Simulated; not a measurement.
# CH2B (doublet): inputs that go wrong at scale of all distances = 0.878

2 inputs are run for CH2B (doublet) as typed; the log has to tell whether the result can be used and what must change.

Method: the settings change from run to run; program: unnamed code, Gaussian basis.

18 further runs of the same task are left out: 1 for a known fault of the program, 1 for a mislabelled method, 13 that didn't finish, 3 set aside as unsound or not needed.

### Step 1. The system

The geometry derives from a PBE0/def2-TZVP stationary point (not a proven minimum). All distances are scaled together.

4 atoms, charge 0, spin multiplicity 2.

Atoms are counted from 1 here; the program's logs count them from 0.

Bond lengths: B1–C2 1.213 Å, C2–H3 0.953 Å, C2–H4 0.953 Å. Angles: B1–C2–H3 121.6°, B1–C2–H4 121.6°, H3–C2–H4 116.9°.

### Step 2. Try 1

The input, in.yaml:

```yaml
crystal:
  periodic: [false, false, false]
  atoms:
    - {symbol: B, position_ang: [0.000000, 0.000000, 0.725668]}
    - {symbol: C, position_ang: [0.000000, 0.000000, -0.487592]}
    - {symbol: H, position_ang: [0.000000, -0.812289, -0.986603]}
    - {symbol: H, position_ang: [0.000000, 0.812289, -0.986603]}
basis:
  gaussian: {orbitals: cc-pVDZ}
magnetization: {spin_polarized: false, initial_magnetization: 1}
correlation: {method: sc_nevpt2, electrons: outside_noble_gas, active_space: {window: {electrons: 1, orbitals: 2}}}
output: {forces: true}
```

Command:

```bash
$ dft run in.yaml --threads 1 --pin off --events-out ev --progress --plain --max-ram 2393MiB
```

The program printed:

```text
Functional definition: HF
  name "HF"
  cite "Fock, Z. Phys. 61, 126 (1930) doi:10.1007/BF01340294"
  parent pbe
  exchange = exact_x
  correlation = 0
350 factors; integrals over basis functions are off by at most 6.2e-4 eV
mean field evaluation 1: about -1725.2647 eV, gradient 2.9e1 eV
mean field evaluation 2: about -1725.2663 eV, gradient 2.9e1 eV
mean field evaluation 4: about -1728.0695 eV, gradient 3.0e0 eV
mean field evaluation 8: about -1728.1641 eV, gradient 7.4e-4 eV
mean field evaluation 16: about -1726.2778 eV, gradient 8.5e-6 eV
mean field evaluation 32: about -1726.2778 eV, gradient 1.0e-2 eV
mean field -1728.16410221 eV, -63.5088593645 hartree, gradient 1.7e-6 eV, S^2 0.750000; 4 other end points of the search recorded, 0 dependent functions left out
reference -1728.16410221 eV, -63.5088593645 hartree; 7, 6 occupied and 31, 32 virtual orbitals, 350 factors
state -1728.16410221 eV, -63.5088593645 hartree
state -1728.16410221 eV, -63.5088593645 hartree; corrected -1733.04894469 eV, -63.6883740144 hartree
WARN: 1 active orbitals are nearly empty or full. The corrections depend on them more than the energy does, and are more stable in an active space without them
the calculation of the forces begins
Error: an active orbital is full or empty, and SC-NEVPT2 has no forces then: leave it out of the active space
```

Wall time 0.48 s (1 thread of Arm Neoverse V1, shared host).

Diagnosis: The run stopped with an error. It says: «an active orbital is full or empty, and SC-NEVPT2 has no forces then: leave it out of the active space». Cure: drop the forces, or choose an active space whose orbitals are all partly filled.

### Step 3. Try 2

The input, in.yaml:

```yaml
crystal:
  periodic: [false, false, false]
  atoms:
    - {symbol: B, position_ang: [0.000000, 0.000000, 0.725668]}
    - {symbol: C, position_ang: [0.000000, 0.000000, -0.487592]}
    - {symbol: H, position_ang: [0.000000, -0.812289, -0.986603]}
    - {symbol: H, position_ang: [0.000000, 0.812289, -0.986603]}
basis:
  gaussian: {orbitals: STO-3G}
magnetization: {spin_polarized: false, initial_magnetization: 1}
correlation: {active_space: {ras: {orbitals: [4, 1, 5], electrons: 6, max_holes: 2, max_particles: 2}, fixed_orbitals: true}}
accuracy: high
scf: {lower_state_search: light}
```

Same command.

The program printed:

```text
Functional definition: HF
  name "HF"
  cite "Fock, Z. Phys. 61, 126 (1930) doi:10.1007/BF01340294"
  parent pbe
  exchange = exact_x
  correlation = 0
189 factors; integrals over basis functions are off by at most 7.9e-9 eV
mean field evaluation 1: about -1704.4957 eV, gradient 1.2e1 eV
mean field evaluation 2: about -1704.5211 eV, gradient 1.2e1 eV
mean field evaluation 4: about -1705.7099 eV, gradient 1.7e0 eV
mean field evaluation 8: about -1705.7359 eV, gradient 2.8e-2 eV
mean field -1705.73590716 eV, -62.6846383989 hartree, gradient 2.9e-8 eV, S^2 0.750000; 0 other end points of the search recorded, 0 dependent functions left out
reference -1705.73590716 eV, -62.6846383989 hartree; 7, 6 occupied and 5, 6 virtual orbitals, 189 factors
Error: 6 electrons in 10 orbitals form no window around the highest filled level of the reference
```

Wall time 0.06 s (1 thread of Arm Neoverse V1, shared host).

**Diagnosis.** The run stopped with an error. The electron count of the restricted space is wrong. Cure: count the correlated electrons again.

### Step 4. How the runs ended

| try | level | ended | cause | time |
| --- | --- | --- | --- | --- |
| 1 | NEVPT2(1,2)/cc-pVDZ | stopped by an error | an active orbital is full or empty, and SC-NEVPT2 has no forces then: leave it out of the active space | 0.48 s |
| 2 | CISD/STO-3G | stopped by an error | the electron count of the restricted space is wrong | 0.06 s |

2 stopped by an error.
